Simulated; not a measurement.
# CHB (quintet): correlated methods under varied settings

Aim: run CHB (quintet) at one geometry under a spread of methods and options, and see what each costs and gives.

Program: an electronic-structure code, Gaussian basis. Level of theory: the settings change from run to run. These are calculated values, not measurements.

21 further runs of the same task are left out: 7 that didn't finish, 14 set aside as unsound or not needed. Runs told in other sessions of the task aren't counted.

## Step 1: The geometry

The geometry is a PBE0/def2-TZVP stationary point (not a proven minimum) of the parent state, kept for this charge and spin.

3 atoms, charge 0, spin multiplicity 5.

Atoms are counted from 1 here; the program's logs count them from 0.

Bond lengths: B1–C2 1.353 Å, C2–H3 1.071 Å. Angles: B1–C2–H3 180.0°.

## Step 2: CASCI(4,7)/6-31G

in.yaml reads:

```yaml
crystal:
  periodic: [false, false, false]
  atoms:
    - {symbol: B, position_ang: [0.000000, 0.000000, 1.259200]}
    - {symbol: C, position_ang: [0.000000, 0.000000, -0.094199]}
    - {symbol: H, position_ang: [0.000000, 0.000000, -1.165001]}
basis:
  gaussian: {orbitals: 6-31G}
magnetization: {spin_polarized: false, initial_magnetization: 4}
hamiltonian: {pseudopotentials: {relativity: none}}
correlation: {active_space: {window: {electrons: 4, orbitals: 7}, fixed_orbitals: true}}
```

Command:

```console
> dft run in.yaml --threads 1 --pin off --events-out ev --progress --plain --max-ram 2393MiB
```

Output:

```text
Functional definition: HF
  name "HF"
  cite "Fock, Z. Phys. 61, 126 (1930) doi:10.1007/BF01340294"
  parent pbe
  exchange = exact_x
  correlation = 0
285 factors; integrals over basis functions are off by at most 2.3e-4 eV
mean field evaluation 1: about -1708.0434 eV, gradient 1.2e1 eV
mean field evaluation 2: about -1708.0467 eV, gradient 1.2e1 eV
mean field evaluation 4: about -1709.5815 eV, gradient 1.4e0 eV
mean field evaluation 8: about -1709.5955 eV, gradient 9.4e-3 eV
mean field evaluation 16: about -1709.5955 eV, gradient 7.7e-3 eV
mean field -1709.59548013 eV, -62.8264750894 hartree, gradient 1.2e-6 eV, S^2 6.000000; 2 other end points of the search recorded, 0 dependent functions left out
reference -1709.59548013 eV, -62.8264750894 hartree; 8, 4 occupied and 12, 16 virtual orbitals, 285 factors
state -1709.60956584 eV, -62.8269927298 hartree
Total energy: -1709.60956584 eV, -62.8269927298 hartree
```

Run time: 0.12 s. Hardware: 1 thread of Arm Neoverse V1, shared host.

From the report: 8 determinants; active occupations 1.00, 1.00, 1.00, 1.00, 0.00, 0.00, 0.00.

## Step 3: HF (UHF)/def2-SVPD

in.yaml reads:

```yaml
crystal:
  periodic: [false, false, false]
  atoms:
    - {symbol: B, position_ang: [0.000000, 0.000000, 1.259200]}
    - {symbol: C, position_ang: [0.000000, 0.000000, -0.094199]}
    - {symbol: H, position_ang: [0.000000, 0.000000, -1.165001]}
basis:
  gaussian: {orbitals: def2-SVPD}
magnetization: {spin_polarized: true, initial_magnetization: 4}
hamiltonian: {xc: hf}
output: {forces: true, orbitals: {seedname: orbitals}}
```

Same command.

Output (excerpt; [...] marks lines left out):

```text
Functional definition: HF
  name "HF"
  cite "Fock, Z. Phys. 61, 126 (1930) doi:10.1007/BF01340294"
  parent pbe
[...]
482 factors; integrals over basis functions are off by at most 1.1e-3 eV
[...]
mean field -1708.99969775 eV, -62.8045804906 hartree, gradient 1.2e-5 eV, S^2 6.016751; 0 other end points of the search recorded, 0 dependent functions left out
[...]
reference -1708.99969775 eV, -62.8045804906 hartree; 8, 4 occupied and 40, 44 virtual orbitals, 482 factors
Total energy: -1708.99969775 eV, -62.8045804906 hartree
Atom 0 at     0.000000     0.000000     1.259200 Å, force     0.000000     0.000000     9.702601 eV/Å
Atom 1 at     0.000000     0.000000    -0.094199 Å, force    -0.000000     0.000000    -9.706052 eV/Å
Atom 2 at     0.000000     0.000000    -1.165001 Å, force    -0.000000    -0.000000     0.003452 eV/Å
Dipole moment:    -0.000000     0.000000    -0.399704 e Å
```

Run time: 0.3 s. Hardware: 1 thread of Arm Neoverse V1, shared host.

From the report: ⟨S²⟩ of the determinant 6.017 (pure quintet: 6.00).

## Step 4: NEVPT2(6,5)/cc-pVDZ

in.yaml reads:

```yaml
crystal:
  periodic: [false, false, false]
  atoms:
    - {symbol: B, position_ang: [0.000000, 0.000000, 1.259200]}
    - {symbol: C, position_ang: [0.000000, 0.000000, -0.094199]}
    - {symbol: H, position_ang: [0.000000, 0.000000, -1.165001]}
basis:
  gaussian: {orbitals: cc-pVDZ}
magnetization: {spin_polarized: false, initial_magnetization: 4}
correlation: {method: sc_nevpt2, electrons: all, active_space: {window: {electrons: 6, orbitals: 5}}}
```

Same command.

Output:

```text
Functional definition: HF
  name "HF"
  cite "Fock, Z. Phys. 61, 126 (1930) doi:10.1007/BF01340294"
  parent pbe
  exchange = exact_x
  correlation = 0
312 factors; integrals over basis functions are off by at most 4.8e-4 eV
mean field evaluation 1: about -1708.6017 eV, gradient 1.2e1 eV
mean field evaluation 2: about -1708.6032 eV, gradient 1.2e1 eV
mean field evaluation 4: about -1710.2056 eV, gradient 1.6e0 eV
mean field evaluation 8: about -1710.2222 eV, gradient 8.8e-4 eV
mean field evaluation 16: about -1710.2222 eV, gradient 7.0e-6 eV
mean field -1710.22220367 eV, -62.8495067547 hartree, gradient 1.9e-6 eV, S^2 6.000000; 2 other end points of the search recorded, 0 dependent functions left out
reference -1710.22220367 eV, -62.8495067547 hartree; 8, 4 occupied and 25, 29 virtual orbitals, 312 factors
state -1710.22220367 eV, -62.8495067547 hartree
state -1710.22220367 eV, -62.8495067547 hartree; corrected -1713.34894019 eV, -62.9644122022 hartree
WARN: 1 active orbitals are nearly empty or full. The corrections depend on them more than the energy does, and are more stable in an active space without them
Total energy: -1713.34894019 eV, -62.9644122022 hartree
```

It took 0.39 s on 1 thread of Arm Neoverse V1, shared host.

From the report: 2 determinants; active occupations 2.00, 1.00, 1.00, 1.00, 1.00. The report marks this result as in doubt.

## Step 5: CCSD on ROHF/def2-mTZVP

in.yaml reads:

```yaml
crystal:
  periodic: [false, false, false]
  atoms:
    - {symbol: B, position_ang: [0.000000, 0.000000, 1.259200]}
    - {symbol: C, position_ang: [0.000000, 0.000000, -0.094199]}
    - {symbol: H, position_ang: [0.000000, 0.000000, -1.165001]}
basis:
  gaussian: {orbitals: def2-mTZVP, fitting: {mean_field: def2-universal-jkfit}}
magnetization: {spin_polarized: false, initial_magnetization: 4}
correlation: {method: ccsd, electrons: outside_noble_gas}
output: {forces: true}
```

Same command.

Output (excerpt; [...] marks lines left out):

```text
Functional definition: HF
  name "HF"
  cite "Fock, Z. Phys. 61, 126 (1930) doi:10.1007/BF01340294"
  parent pbe
[...]
168 factors; integrals over basis functions are off by at most 2.1e-1 eV
[...]
mean field -1710.58935101 eV, -62.8629991704 hartree, gradient 2.6e-6 eV, S^2 6.000000; 3 other end points of the search recorded, 0 dependent functions left out
[...]
determinant -1710.58935101 eV, -62.8629991704 hartree, with singles and doubles -1714.42791780 eV, -63.0040638982 hartree
determinant -1707.36185517 eV, -62.7443908862 hartree, with singles and doubles -1711.34581556 eV, -62.8907987298 hartree
2 core orbitals not correlated: weight in the atoms' cores, before any rotation towards them, 1.000 or more for the frozen orbitals, at most 0.000 for the correlated occupied ones
reference -1710.58935101 eV, -62.8629991704 hartree; 6, 2 occupied and 33, 37 virtual orbitals, 168 factors
second order -3.15794405 eV of doubles, -0.09813377 eV of singles
cycle   1  -3.84238484 eV  change   -1.7e-1 eV  update   1.5e-2
[...]
cycle   9  -3.85618712 eV  change   -3.2e-9 eV  update   1.6e-6
[...]
Total energy: -1714.44553813 eV, -63.0047114332 hartree
Atom 0 at     0.000000     0.000000     1.259200 Å, force    -0.000000    -0.000000     9.081271 eV/Å
Atom 1 at     0.000000     0.000000    -0.094199 Å, force     0.000000    -0.000000    -9.076468 eV/Å
Atom 2 at     0.000000     0.000000    -1.165001 Å, force    -0.000000     0.000000    -0.004803 eV/Å
Dipole moment:     0.000000    -0.000000    -0.435283 e Å
```

Wall time 1.2 s (1 thread of Arm Neoverse V1, shared host).

From the report: correlation -3.8562 eV; T1 0.018; largest double amplitude 0.02.

## Step 6: MRCISD+Q(relaxed)(4,5)/6-31G

in.yaml reads:

```yaml
crystal:
  periodic: [false, false, false]
  atoms:
    - {symbol: B, position_ang: [0.000000, 0.000000, 1.259200]}
    - {symbol: C, position_ang: [0.000000, 0.000000, -0.094199]}
    - {symbol: H, position_ang: [0.000000, 0.000000, -1.165001]}
basis:
  gaussian: {orbitals: 6-31G}
magnetization: {spin_polarized: false, initial_magnetization: 4}
correlation: {method: fic_mrcisd_q_relaxed, electrons: outside_noble_gas, active_space: {window: {electrons: 4, orbitals: 5}}}
scf: {lower_state_search: full}
```

The command is unchanged.

Output (excerpt; [...] marks lines left out):

```text
Functional definition: HF
  name "HF"
  cite "Fock, Z. Phys. 61, 126 (1930) doi:10.1007/BF01340294"
  parent pbe
[...]
285 factors; integrals over basis functions are off by at most 2.3e-4 eV
[...]
mean field -1709.59548013 eV, -62.8264750894 hartree, gradient 1.2e-6 eV, S^2 6.000000; 7 other end points of the search recorded, 0 dependent functions left out
reference -1709.59548013 eV, -62.8264750894 hartree; 8, 4 occupied and 12, 16 virtual orbitals, 285 factors
state -1709.59548013 eV, -62.8264750894 hartree
contracted CI cycle   1: correlation 0.00000000 eV, 0.0000000000 hartree, residual 1.13e1 eV
contracted CI cycle   2: correlation -2.16828610 eV, -0.0796830446 hartree, residual 1.64e0 eV
contracted CI cycle   3: correlation -2.23148128 eV, -0.0820054244 hartree, residual 4.09e-1 eV
contracted CI cycle   4: correlation -2.23571783 eV, -0.0821611148 hartree, residual 1.19e-1 eV
contracted CI cycle   5: correlation -2.23609926 eV, -0.0821751323 hartree, residual 3.08e-2 eV
contracted CI cycle   6: correlation -2.23612416 eV, -0.0821760473 hartree, residual 8.51e-3 eV
contracted CI cycle   7: correlation -2.23612594 eV, -0.0821761127 hartree, residual 2.27e-3 eV
contracted CI cycle   8: correlation -2.23612606 eV, -0.0821761171 hartree, residual 6.31e-4 eV
state -1709.59548013 eV, -62.8264750894 hartree; corrected -1711.94129286 eV, -62.9126821173 hartree
WARN: 1 active orbitals are nearly empty or full. The corrections depend on them more than the energy does, and are more stable in an active space without them
Total energy: -1711.94129286 eV, -62.9126821173 hartree
```

Run time: 0.6 s. Hardware: 1 thread of Arm Neoverse V1, shared host.

From the report: 2 determinants; active occupations 1.00, 1.00, 1.00, 1.00, 0.00. The report marks this result as in doubt.

## Step 7: CCSD/6-31G

Edit in.yaml of step 6 so:

```diff
@@ -9,3 +9,4 @@
 magnetization: {spin_polarized: false, initial_magnetization: 4}
-correlation: {method: fic_mrcisd_q_relaxed, electrons: outside_noble_gas, active_space: {window: {electrons: 4, orbitals: 5}}}
-scf: {lower_state_search: full}
+hamiltonian: {xc: {name: B3LYP}}
+correlation: {method: ccsd, electrons: valence}
+output: {forces: true}
```

The command is unchanged.

Output (excerpt; [...] marks lines left out):

```text
Functional definition: B3LYP
  name "B3LYP"
  cite "Stephens, Devlin, Chabalowski & Frisch, J. Phys. Chem. 98, 11623 (1994) doi:10.1021/j100096a001"
  cite "Becke, Phys. Rev. A 38, 3098 (1988) doi:10.1103/PhysRevA.38.3098"
  cite "Lee, Yang & Parr, Phys. Rev. B 37, 785 (1988) doi:10.1103/PhysRevB.37.785"
  cite "Vosko, Wilk & Nusair, Can. J. Phys. 58, 1200 (1980) doi:10.1139/p80-159"
[...]
285 factors; integrals over basis functions are off by at most 2.3e-4 eV
[...]
mean field -1718.82747972 eV, -63.1657448166 hartree, gradient 7.7e-6 eV, S^2 6.000000; 0 other end points of the search recorded, 0 dependent functions left out
[...]
2 core orbitals not correlated: weight in the atoms' cores, before any rotation towards them, 1.000 or more for the frozen orbitals, at most 0.000 for the correlated occupied ones
reference -1709.49168904 eV, -62.8226608373 hartree; 6, 2 occupied and 12, 16 virtual orbitals, 285 factors
second order -1.72994461 eV of doubles, -0.13210497 eV of singles
cycle   1  -2.21080931 eV  change   -3.5e-1 eV  update   4.3e-2
[...]
cycle  11  -2.37277581 eV  change   -2.8e-7 eV  update   1.1e-6
[...]
Total energy: -1711.86446485 eV, -62.9098587399 hartree
Atom 0 at     0.000000     0.000000     1.259200 Å, force     0.000000    -0.000000    10.702665 eV/Å
Atom 1 at     0.000000     0.000000    -0.094199 Å, force     0.000000     0.000000   -10.267462 eV/Å
Atom 2 at     0.000000     0.000000    -1.165001 Å, force    -0.000000    -0.000000    -0.435202 eV/Å
Dipole moment:    -0.000000     0.000000    -0.371319 e Å
```

Run time: 0.96 s. Hardware: 1 thread of Arm Neoverse V1, shared host.

From the report: correlation -2.3728 eV; T1 0.020; largest double amplitude 0.04. The orbitals are Kohn-Sham ones, so correlation energy and T1 don't compare with those on Hartree-Fock orbitals.

## Step 8: MRCISD+Q(6,7)/6-31G*

in.yaml reads:

```yaml
crystal:
  periodic: [false, false, false]
  atoms:
    - {symbol: B, position_ang: [0.000000, 0.000000, 1.259200]}
    - {symbol: C, position_ang: [0.000000, 0.000000, -0.094199]}
    - {symbol: H, position_ang: [0.000000, 0.000000, -1.165001]}
basis:
  gaussian: {orbitals: "6-31G*"}
magnetization: {spin_polarized: false, initial_magnetization: 4}
correlation: {method: fic_mrcisd_q, electrons: outside_noble_gas, active_space: {window: {electrons: 6, orbitals: 7}}}
```

Launched as before.

Output (excerpt; [...] marks lines left out):

```text
Functional definition: HF
  name "HF"
  cite "Fock, Z. Phys. 61, 126 (1930) doi:10.1007/BF01340294"
  parent pbe
[...]
315 factors; integrals over basis functions are off by at most 1.3e-3 eV
[...]
mean field -1710.02188199 eV, -62.8421450688 hartree, gradient 4.1e-6 eV, S^2 6.000000; 2 other end points of the search recorded, 0 dependent functions left out
reference -1710.02188199 eV, -62.8421450688 hartree; 8, 4 occupied and 24, 28 virtual orbitals, 315 factors
state -1710.70640976 eV, -62.8673010004 hartree
contracted CI cycle   1: correlation 0.00000000 eV, 0.0000000000 hartree, residual 1.54e1 eV
contracted CI cycle   2: correlation -2.88332560 eV, -0.1059602613 hartree, residual 2.80e0 eV
contracted CI cycle   3: correlation -2.98982227 eV, -0.1098739419 hartree, residual 7.37e-1 eV
contracted CI cycle   4: correlation -2.99922956 eV, -0.1102196532 hartree, residual 2.40e-1 eV
contracted CI cycle   5: correlation -3.00016311 eV, -0.1102539606 hartree, residual 8.34e-2 eV
contracted CI cycle   6: correlation -3.00026446 eV, -0.1102576854 hartree, residual 2.76e-2 eV
contracted CI cycle   7: correlation -3.00027452 eV, -0.1102580550 hartree, residual 8.41e-3 eV
contracted CI cycle   8: correlation -3.00027547 eV, -0.1102580898 hartree, residual 2.28e-3 eV
contracted CI cycle   9: correlation -3.00027554 eV, -0.1102580925 hartree, residual 6.38e-4 eV
state -1710.70640976 eV, -62.8673010004 hartree; corrected -1713.84980157 eV, -62.9828185184 hartree
Total energy: -1713.84980157 eV, -62.9828185184 hartree
```

Run time: 1.5 s. Hardware: 1 thread of Arm Neoverse V1, shared host.

From the report: 48 determinants; active occupations 1.97, 1.00, 1.00, 1.00, 1.00, 0.02, 0.00.

## Step 9: CCSDT(Q)/B/6-31G

in.yaml reads:

```yaml
crystal:
  periodic: [false, false, false]
  atoms:
    - {symbol: B, position_ang: [0.000000, 0.000000, 1.259200]}
    - {symbol: C, position_ang: [0.000000, 0.000000, -0.094199]}
    - {symbol: H, position_ang: [0.000000, 0.000000, -1.165001]}
basis:
  gaussian: {orbitals: 6-31G}
magnetization: {spin_polarized: true, initial_magnetization: 4}
hamiltonian: {xc: {name: PBE}}
correlation: {method: ccsdt_q_b, electrons: outside_noble_gas}
```

Same command.

Output (excerpt; [...] marks lines left out):

```text
Functional definition: PBE
  name "PBE"
  cite "Perdew, Burke & Ernzerhof, Phys. Rev. Lett. 77, 3865 (1996) doi:10.1103/PhysRevLett.77.3865"
  parent pbe
[...]
442 factors; integrals over basis functions are off by at most 9.4e-8 eV
[...]
mean field -1716.17393267 eV, -63.0682287613 hartree, gradient 4.7e-6 eV, S^2 6.004632; 2 other end points of the search recorded, 0 dependent functions left out
2 core orbitals not correlated: weight in the atoms' cores, before any rotation towards them, 1.000 or more for the frozen orbitals, at most 0.000 for the correlated occupied ones
reference -1709.57211751 eV, -62.8256165288 hartree; 6, 2 occupied and 12, 16 virtual orbitals, 442 factors
second order -1.72334083 eV of doubles, -0.08240003 eV of singles
cycle   1  -2.12696972 eV  change   -3.2e-1 eV  update   4.3e-2
[...]
cycle  14  -2.31906691 eV  change    6.1e-7 eV  update   3.1e-7
perturbative correction -0.00192732 eV, -0.0000708276 hartree
Total energy: -1711.89311173 eV, -62.9109114933 hartree
```

Wall time 2.4 s (1 thread of Arm Neoverse V1, shared host).

From the report: ⟨S²⟩ of the determinant 6.005 (pure quintet: 6.00); correlation -2.3210 eV; T1 0.013; largest double amplitude 0.04. The orbitals are Kohn-Sham ones, so correlation energy and T1 don't compare with those on Hartree-Fock orbitals.

## Step 10: MRCISD+Q(relaxed)(6,6)/def2-SVP

in.yaml reads:

```yaml
crystal:
  periodic: [false, false, false]
  atoms:
    - {symbol: B, position_ang: [0.000000, 0.000000, 1.259200]}
    - {symbol: C, position_ang: [0.000000, 0.000000, -0.094199]}
    - {symbol: H, position_ang: [0.000000, 0.000000, -1.165001]}
basis:
  gaussian: {orbitals: def2-SVP}
magnetization: {spin_polarized: false, initial_magnetization: 4}
correlation: {method: fic_mrcisd_q_relaxed, electrons: outside_noble_gas, active_space: {window: {electrons: 6, orbitals: 6}}}
```

Launched as before.

Output (excerpt; [...] marks lines left out):

```text
Functional definition: HF
  name "HF"
  cite "Fock, Z. Phys. 61, 126 (1930) doi:10.1007/BF01340294"
  parent pbe
[...]
345 factors; integrals over basis functions are off by at most 1.3e-3 eV
[...]
mean field -1708.72928367 eV, -62.7946429567 hartree, gradient 1.4e-6 eV, S^2 6.000000; 2 other end points of the search recorded, 0 dependent functions left out
reference -1708.72928367 eV, -62.7946429567 hartree; 8, 4 occupied and 25, 29 virtual orbitals, 345 factors
state -1709.24845681 eV, -62.8137222175 hartree
contracted CI cycle   1: correlation 0.00000000 eV, 0.0000000000 hartree, residual 1.58e1 eV
contracted CI cycle   2: correlation -3.13967364 eV, -0.1153808780 hartree, residual 2.66e0 eV
contracted CI cycle   3: correlation -3.24463332 eV, -0.1192380751 hartree, residual 8.19e-1 eV
contracted CI cycle   4: correlation -3.25707666 eV, -0.1196953596 hartree, residual 2.95e-1 eV
contracted CI cycle   5: correlation -3.25884752 eV, -0.1197604374 hartree, residual 1.12e-1 eV
contracted CI cycle   6: correlation -3.25908796 eV, -0.1197692733 hartree, residual 4.38e-2 eV
contracted CI cycle   7: correlation -3.25912083 eV, -0.1197704813 hartree, residual 1.44e-2 eV
contracted CI cycle   8: correlation -3.25912410 eV, -0.1197706015 hartree, residual 4.56e-3 eV
contracted CI cycle   9: correlation -3.25912442 eV, -0.1197706133 hartree, residual 1.46e-3 eV
contracted CI cycle  10: correlation -3.25912446 eV, -0.1197706147 hartree, residual 5.06e-4 eV
state -1709.24845681 eV, -62.8137222175 hartree; corrected -1712.68064774 eV, -62.9398529079 hartree
Total energy: -1712.68064774 eV, -62.9398529079 hartree
```

Wall time 1.1 s (1 thread of Arm Neoverse V1, shared host).

From the report: 14 determinants; active occupations 1.98, 1.00, 1.00, 1.00, 1.00, 0.02.

## Step 11: All runs side by side

Where basis and cores are those of an earlier FCI/6-31G run (-1711.9377 eV), and the records show the same count of frozen orbitals and kind of state, the miss against it is given; a blank cell means that this couldn't be shown. † marks a result that the program doubts.

```tsv
level	correlated	functions	energy (eV)	from FCI (meV)	time
CASCI(4,7)/6-31G		20	-1709.6096		0.12 s
HF (UHF)/def2-SVPD		48	-1708.9997		0.3 s
NEVPT2(6,5)/cc-pVDZ †	all	33	-1713.3489		0.39 s
CCSD on ROHF/def2-mTZVP	outside noble gas	41	-1714.4455		1.2 s
MRCISD+Q(relaxed)(4,5)/6-31G †	outside noble gas	20	-1711.9413	-3.6	0.6 s
CCSD/6-31G (on B3LYP orbitals)	valence	20	-1711.8645	73.2	0.96 s
MRCISD+Q(6,7)/6-31G*	outside noble gas	32	-1713.8498		1.5 s
CCSDT(Q)/B/6-31G (on PBE orbitals)	outside noble gas	20	-1711.8931	44.6	2.4 s
MRCISD+Q(relaxed)(6,6)/def2-SVP	outside noble gas	33	-1712.6806		1.1 s
```

## Step 12: What came out

| quantity | value |
| --- | --- |
| runs | 9 |
| quickest | CASCI(4,7)/6-31G, 0.12 s |
| slowest | CCSDT(Q)/B/6-31G (on PBE orbitals), 2.4 s |

What this shows: Total energies in different bases, with other cores or another treatment of relativity can't be set against each other. CCSDT(Q)/B/6-31G (on PBE orbitals) took 20 times as long as CASCI(4,7)/6-31G; the jobs differ in more than the method. Among the correlated runs with a miss given, it spans -4 to +73 meV. Cores frozen from Kohn-Sham orbitals shift the total energy.
